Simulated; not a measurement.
# SiH₄ (singlet): B3LYP, BHLYP, wB97X-V over a scan of the distance H1–H2 along a hydrogen transfer, cc-pVTZ, part 2 of 3

Gaussian basis; cc-pVTZ, all electrons in the functionals.

## Step 11: BHLYP, 0.693 Å

in.yaml reads:

```yaml
crystal:
  periodic: [false, false, false]
  atoms:
    - {symbol: H, position_ang: [-2.716293, 0.054876, 0.000000]}
    - {symbol: H, position_ang: [-2.023293, 0.054876, 0.000000]}
    - {symbol: Si, position_ang: [0.117707, 0.054876, 0.000000]}
    - {symbol: H, position_ang: [0.729887, -0.819409, 1.090012]}
    - {symbol: H, position_ang: [0.729887, -0.819409, -1.090012]}
basis:
  gaussian: {orbitals: cc-pVTZ}
magnetization: {spin_polarized: true, initial_magnetization: 0}
hamiltonian: {xc: {name: BHLYP}}
```

Run with:

```console
$ dft run in.yaml --threads 1 --pin off --events-out ev --progress --plain --max-ram 2393MiB
```

What it wrote (excerpt; [...] marks lines left out):

```text
Functional definition: BHLYP
  name "BHLYP"
  cite "Becke, J. Chem. Phys. 98, 1372 (1993) doi:10.1063/1.464304"
  cite "Becke, Phys. Rev. A 38, 3098 (1988) doi:10.1103/PhysRevA.38.3098"
  cite "Lee, Yang & Parr, Phys. Rev. B 37, 785 (1988) doi:10.1103/PhysRevB.37.785"
[...]
547 factors; their error is unknown
[...]
mean field -7939.66906695 eV, -291.7774565093 hartree, gradient 9.5e-6 eV, S^2 0.000000; 1 other end points of the search recorded, 0 dependent functions left out
reference -7939.66921131 eV, -291.7774618147 hartree; 9, 9 occupied and 81, 81 virtual orbitals, 547 factors
Total energy: -7939.66921131 eV, -291.7774618147 hartree
```

Run time: 3 s. Hardware: 1 thread of Arm Neoverse V2, shared host.

From the report: ⟨S²⟩ of the determinant 0.000 (pure singlet: 0.00).

## Step 12: BHLYP, 0.745 Å

in.yaml reads:

```yaml
crystal:
  periodic: [false, false, false]
  atoms:
    - {symbol: H, position_ang: [-2.717925, 0.054876, 0.000000]}
    - {symbol: H, position_ang: [-1.972925, 0.054876, 0.000000]}
    - {symbol: Si, position_ang: [0.116075, 0.054876, 0.000000]}
    - {symbol: H, position_ang: [0.728255, -0.819409, 1.090012]}
    - {symbol: H, position_ang: [0.728255, -0.819409, -1.090012]}
basis:
  gaussian: {orbitals: cc-pVTZ}
magnetization: {spin_polarized: true, initial_magnetization: 0}
hamiltonian: {xc: {name: BHLYP}}
```

Same command.

What it wrote (excerpt; [...] marks lines left out):

```text
Functional definition: BHLYP
  name "BHLYP"
  cite "Becke, J. Chem. Phys. 98, 1372 (1993) doi:10.1063/1.464304"
  cite "Becke, Phys. Rev. A 38, 3098 (1988) doi:10.1103/PhysRevA.38.3098"
  cite "Lee, Yang & Parr, Phys. Rev. B 37, 785 (1988) doi:10.1103/PhysRevB.37.785"
[...]
547 factors; their error is unknown
[...]
mean field -7939.69994719 eV, -291.7785913372 hartree, gradient 1.1e-5 eV, S^2 0.000000; 1 other end points of the search recorded, 0 dependent functions left out
reference -7939.70009323 eV, -291.7785967042 hartree; 9, 9 occupied and 81, 81 virtual orbitals, 547 factors
Total energy: -7939.70009323 eV, -291.7785967042 hartree
```

It took 3.2 s on 1 thread of Arm Neoverse V2, shared host.

From the report: ⟨S²⟩ of the determinant 0.000 (pure singlet: 0.00).

## Step 13: BHLYP, 0.838 Å

in.yaml reads:

```yaml
crystal:
  periodic: [false, false, false]
  atoms:
    - {symbol: H, position_ang: [-2.720844, 0.054876, 0.000000]}
    - {symbol: H, position_ang: [-1.882844, 0.054876, 0.000000]}
    - {symbol: Si, position_ang: [0.113156, 0.054876, 0.000000]}
    - {symbol: H, position_ang: [0.725337, -0.819409, 1.090012]}
    - {symbol: H, position_ang: [0.725337, -0.819409, -1.090012]}
basis:
  gaussian: {orbitals: cc-pVTZ}
magnetization: {spin_polarized: true, initial_magnetization: 0}
hamiltonian: {xc: {name: BHLYP}}
```

The command is unchanged.

What it wrote (excerpt; [...] marks lines left out):

```text
Functional definition: BHLYP
  name "BHLYP"
  cite "Becke, J. Chem. Phys. 98, 1372 (1993) doi:10.1063/1.464304"
  cite "Becke, Phys. Rev. A 38, 3098 (1988) doi:10.1103/PhysRevA.38.3098"
  cite "Lee, Yang & Parr, Phys. Rev. B 37, 785 (1988) doi:10.1103/PhysRevB.37.785"
[...]
547 factors; their error is unknown
[...]
mean field -7939.54457525 eV, -291.7728815240 hartree, gradient 3.5e-6 eV, S^2 0.000000; 1 other end points of the search recorded, 0 dependent functions left out
reference -7939.54472209 eV, -291.7728869201 hartree; 9, 9 occupied and 81, 81 virtual orbitals, 547 factors
Total energy: -7939.54472209 eV, -291.7728869201 hartree
```

Run time: 3 s. Hardware: 1 thread of Arm Neoverse V2, shared host.

From the report: ⟨S²⟩ of the determinant 0.000 (pure singlet: 0.00).

From 0.745 Å: +0.155 eV.

## Step 14: BHLYP, 0.930 Å

in.yaml reads:

```yaml
crystal:
  periodic: [false, false, false]
  atoms:
    - {symbol: H, position_ang: [-2.723731, 0.054876, 0.000000]}
    - {symbol: H, position_ang: [-1.793731, 0.054876, 0.000000]}
    - {symbol: Si, position_ang: [0.110269, 0.054876, 0.000000]}
    - {symbol: H, position_ang: [0.722449, -0.819409, 1.090012]}
    - {symbol: H, position_ang: [0.722449, -0.819409, -1.090012]}
basis:
  gaussian: {orbitals: cc-pVTZ}
magnetization: {spin_polarized: true, initial_magnetization: 0}
hamiltonian: {xc: {name: BHLYP}}
```

The command is unchanged.

What it wrote (excerpt; [...] marks lines left out):

```text
Functional definition: BHLYP
  name "BHLYP"
  cite "Becke, J. Chem. Phys. 98, 1372 (1993) doi:10.1063/1.464304"
  cite "Becke, Phys. Rev. A 38, 3098 (1988) doi:10.1103/PhysRevA.38.3098"
  cite "Lee, Yang & Parr, Phys. Rev. B 37, 785 (1988) doi:10.1103/PhysRevB.37.785"
[...]
547 factors; their error is unknown
[...]
mean field -7939.24613231 eV, -291.7619139482 hartree, gradient 1.1e-5 eV, S^2 0.068508; 3 other end points of the search recorded, 0 dependent functions left out
reference -7939.24627656 eV, -291.7619192490 hartree; 9, 9 occupied and 81, 81 virtual orbitals, 547 factors
Total energy: -7939.24627656 eV, -291.7619192490 hartree
```

It took 4.6 s on 1 thread of Arm Neoverse V2, shared host.

From the report: ⟨S²⟩ of the determinant 0.069 (pure singlet: 0.00).

From 0.745 Å: +0.454 eV.

## Step 15: BHLYP, 1.023 Å

in.yaml reads:

```yaml
crystal:
  periodic: [false, false, false]
  atoms:
    - {symbol: H, position_ang: [-2.726650, 0.054876, 0.000000]}
    - {symbol: H, position_ang: [-1.703650, 0.054876, 0.000000]}
    - {symbol: Si, position_ang: [0.107350, 0.054876, 0.000000]}
    - {symbol: H, position_ang: [0.719531, -0.819409, 1.090012]}
    - {symbol: H, position_ang: [0.719531, -0.819409, -1.090012]}
basis:
  gaussian: {orbitals: cc-pVTZ}
magnetization: {spin_polarized: true, initial_magnetization: 0}
hamiltonian: {xc: {name: BHLYP}}
```

Launched as before.

What it wrote (excerpt; [...] marks lines left out):

```text
Functional definition: BHLYP
  name "BHLYP"
  cite "Becke, J. Chem. Phys. 98, 1372 (1993) doi:10.1063/1.464304"
  cite "Becke, Phys. Rev. A 38, 3098 (1988) doi:10.1103/PhysRevA.38.3098"
  cite "Lee, Yang & Parr, Phys. Rev. B 37, 785 (1988) doi:10.1103/PhysRevB.37.785"
[...]
547 factors; their error is unknown
[...]
mean field -7938.91983888 eV, -291.7499228858 hartree, gradient 1.4e-5 eV, S^2 0.294470; 3 other end points of the search recorded, 0 dependent functions left out
reference -7938.91997868 eV, -291.7499280233 hartree; 9, 9 occupied and 81, 81 virtual orbitals, 547 factors
Total energy: -7938.91997868 eV, -291.7499280233 hartree
```

Run time: 4.1 s. Hardware: 1 thread of Arm Neoverse V2, shared host.

From the report: ⟨S²⟩ of the determinant 0.294 (pure singlet: 0.00).

From 0.745 Å: +0.780 eV.

## Step 16: BHLYP, 1.116 Å

in.yaml reads:

```yaml
crystal:
  periodic: [false, false, false]
  atoms:
    - {symbol: H, position_ang: [-2.729568, 0.054876, 0.000000]}
    - {symbol: H, position_ang: [-1.613568, 0.054876, 0.000000]}
    - {symbol: Si, position_ang: [0.104432, 0.054876, 0.000000]}
    - {symbol: H, position_ang: [0.716612, -0.819409, 1.090012]}
    - {symbol: H, position_ang: [0.716612, -0.819409, -1.090012]}
basis:
  gaussian: {orbitals: cc-pVTZ}
magnetization: {spin_polarized: true, initial_magnetization: 0}
hamiltonian: {xc: {name: BHLYP}}
```

Launched as before.

What it wrote (excerpt; [...] marks lines left out):

```text
Functional definition: BHLYP
  name "BHLYP"
  cite "Becke, J. Chem. Phys. 98, 1372 (1993) doi:10.1063/1.464304"
  cite "Becke, Phys. Rev. A 38, 3098 (1988) doi:10.1103/PhysRevA.38.3098"
  cite "Lee, Yang & Parr, Phys. Rev. B 37, 785 (1988) doi:10.1103/PhysRevB.37.785"
[...]
547 factors; their error is unknown
[...]
mean field -7938.66626485 eV, -291.7406042120 hartree, gradient 2.6e-5 eV, S^2 0.527466; 3 other end points of the search recorded, 0 dependent functions left out
reference -7938.66640262 eV, -291.7406092750 hartree; 9, 9 occupied and 81, 81 virtual orbitals, 547 factors
Total energy: -7938.66640262 eV, -291.7406092750 hartree
```

Wall time 4.5 s (1 thread of Arm Neoverse V2, shared host).

From the report: ⟨S²⟩ of the determinant 0.527 (pure singlet: 0.00). The determinant is far from a pure spin state, so its energy mixes those of several spin states (harmless only where they are near-degenerate, as at dissociation).

From 0.745 Å: +1.034 eV.

## Step 17: BHLYP, 1.209 Å

in.yaml reads:

```yaml
crystal:
  periodic: [false, false, false]
  atoms:
    - {symbol: H, position_ang: [-2.732487, 0.054876, 0.000000]}
    - {symbol: H, position_ang: [-1.523487, 0.054876, 0.000000]}
    - {symbol: Si, position_ang: [0.101513, 0.054876, 0.000000]}
    - {symbol: H, position_ang: [0.713693, -0.819409, 1.090012]}
    - {symbol: H, position_ang: [0.713693, -0.819409, -1.090012]}
basis:
  gaussian: {orbitals: cc-pVTZ}
magnetization: {spin_polarized: true, initial_magnetization: 0}
hamiltonian: {xc: {name: BHLYP}}
```

The command is unchanged.

What it wrote (excerpt; [...] marks lines left out):

```text
Functional definition: BHLYP
  name "BHLYP"
  cite "Becke, J. Chem. Phys. 98, 1372 (1993) doi:10.1063/1.464304"
  cite "Becke, Phys. Rev. A 38, 3098 (1988) doi:10.1103/PhysRevA.38.3098"
  cite "Lee, Yang & Parr, Phys. Rev. B 37, 785 (1988) doi:10.1103/PhysRevB.37.785"
[...]
547 factors; their error is unknown
[...]
mean field -7938.51466370 eV, -291.7350329726 hartree, gradient 1.6e-5 eV, S^2 0.703662; 3 other end points of the search recorded, 0 dependent functions left out
reference -7938.51480142 eV, -291.7350380335 hartree; 9, 9 occupied and 81, 81 virtual orbitals, 547 factors
Total energy: -7938.51480142 eV, -291.7350380335 hartree
```

Run time: 4 s. Hardware: 1 thread of Arm Neoverse V2, shared host.

From the report: ⟨S²⟩ of the determinant 0.704 (pure singlet: 0.00). The determinant is far from a pure spin state, so its energy mixes those of several spin states (harmless only where they are near-degenerate, as at dissociation).

From 0.745 Å: +1.185 eV.

## Step 18: BHLYP, 1.301 Å

in.yaml reads:

```yaml
crystal:
  periodic: [false, false, false]
  atoms:
    - {symbol: H, position_ang: [-2.735374, 0.054876, 0.000000]}
    - {symbol: H, position_ang: [-1.434374, 0.054876, 0.000000]}
    - {symbol: Si, position_ang: [0.098626, 0.054876, 0.000000]}
    - {symbol: H, position_ang: [0.710806, -0.819409, 1.090012]}
    - {symbol: H, position_ang: [0.710806, -0.819409, -1.090012]}
basis:
  gaussian: {orbitals: cc-pVTZ}
magnetization: {spin_polarized: true, initial_magnetization: 0}
hamiltonian: {xc: {name: BHLYP}}
```

The command is unchanged.

What it wrote (excerpt; [...] marks lines left out):

```text
Functional definition: BHLYP
  name "BHLYP"
  cite "Becke, J. Chem. Phys. 98, 1372 (1993) doi:10.1063/1.464304"
  cite "Becke, Phys. Rev. A 38, 3098 (1988) doi:10.1103/PhysRevA.38.3098"
  cite "Lee, Yang & Parr, Phys. Rev. B 37, 785 (1988) doi:10.1103/PhysRevB.37.785"
[...]
547 factors; their error is unknown
[...]
mean field -7938.42334254 eV, -291.7316769817 hartree, gradient 2.4e-5 eV, S^2 0.815273; 3 other end points of the search recorded, 0 dependent functions left out
reference -7938.42348056 eV, -291.7316820539 hartree; 9, 9 occupied and 81, 81 virtual orbitals, 547 factors
Total energy: -7938.42348056 eV, -291.7316820539 hartree
```

Wall time 3.7 s (1 thread of Arm Neoverse V2, shared host).

From the report: ⟨S²⟩ of the determinant 0.815 (pure singlet: 0.00). The determinant is far from a pure spin state, so its energy mixes those of several spin states (harmless only where they are near-degenerate, as at dissociation).

From 0.745 Å: +1.277 eV.

## Step 19: BHLYP, 1.394 Å

in.yaml reads:

```yaml
crystal:
  periodic: [false, false, false]
  atoms:
    - {symbol: H, position_ang: [-2.738293, 0.054876, 0.000000]}
    - {symbol: H, position_ang: [-1.344293, 0.054876, 0.000000]}
    - {symbol: Si, position_ang: [0.095707, 0.054876, 0.000000]}
    - {symbol: H, position_ang: [0.707888, -0.819409, 1.090012]}
    - {symbol: H, position_ang: [0.707888, -0.819409, -1.090012]}
basis:
  gaussian: {orbitals: cc-pVTZ}
magnetization: {spin_polarized: true, initial_magnetization: 0}
hamiltonian: {xc: {name: BHLYP}}
```

The command is unchanged.

What it wrote (excerpt; [...] marks lines left out):

```text
Functional definition: BHLYP
  name "BHLYP"
  cite "Becke, J. Chem. Phys. 98, 1372 (1993) doi:10.1063/1.464304"
  cite "Becke, Phys. Rev. A 38, 3098 (1988) doi:10.1103/PhysRevA.38.3098"
  cite "Lee, Yang & Parr, Phys. Rev. B 37, 785 (1988) doi:10.1103/PhysRevB.37.785"
[...]
547 factors; their error is unknown
[...]
mean field -7938.30783495 eV, -291.7274321559 hartree, gradient 1.3e-5 eV, S^2 0.883124; 3 other end points of the search recorded, 0 dependent functions left out
reference -7938.30797305 eV, -291.7274372314 hartree; 9, 9 occupied and 81, 81 virtual orbitals, 547 factors
Total energy: -7938.30797305 eV, -291.7274372314 hartree
```

Run time: 3.5 s. Hardware: 1 thread of Arm Neoverse V2, shared host.

From the report: ⟨S²⟩ of the determinant 0.883 (pure singlet: 0.00). The determinant is far from a pure spin state, so its energy mixes those of several spin states (harmless only where they are near-degenerate, as at dissociation).

From 0.745 Å: +1.392 eV.

## Step 20: wB97X-V, 0.693 Å

in.yaml reads:

```yaml
crystal:
  periodic: [false, false, false]
  atoms:
    - {symbol: H, position_ang: [-2.716293, 0.054876, 0.000000]}
    - {symbol: H, position_ang: [-2.023293, 0.054876, 0.000000]}
    - {symbol: Si, position_ang: [0.117707, 0.054876, 0.000000]}
    - {symbol: H, position_ang: [0.729887, -0.819409, 1.090012]}
    - {symbol: H, position_ang: [0.729887, -0.819409, -1.090012]}
basis:
  gaussian: {orbitals: cc-pVTZ}
magnetization: {spin_polarized: true, initial_magnetization: 0}
hamiltonian: {xc: {name: wB97X-V}}
```

Launched as before.

What it wrote (excerpt; [...] marks lines left out):

```text
Functional definition: wB97X-V
  name "wB97X-V"
  cite "Mardirossian & Head-Gordon, Phys. Chem. Chem. Phys. 16, 9904 (2014) doi:10.1039/C3CP54374A"
  cite "Becke, J. Chem. Phys. 107, 8554 (1997) doi:10.1063/1.475007"
  cite "Vydrov & Van Voorhis, J. Chem. Phys. 133, 244103 (2010) doi:10.1063/1.3521275"
[...]
      + integral(e_c_pw_opposite_spin*poly(b97_u_opposite, cos0, cos1)) + vv10(b, c)
524 factors; their error is unknown
136 factors; integrals over basis functions are off by at most 2.3e-5 eV
[...]
mean field -7938.35543063 eV, -291.7291812652 hartree, gradient 1.6e-5 eV, S^2 0.000000; 1 other end points of the search recorded, 0 dependent functions left out
reference -7938.35542900 eV, -291.7291812052 hartree; 9, 9 occupied and 81, 81 virtual orbitals, 524 factors
Total energy: -7938.35542900 eV, -291.7291812052 hartree
```

Wall time 12 s (1 thread of Arm Neoverse V2, shared host).

From the report: ⟨S²⟩ of the determinant 0.000 (pure singlet: 0.00).

(Continued in part 3 of 3.)
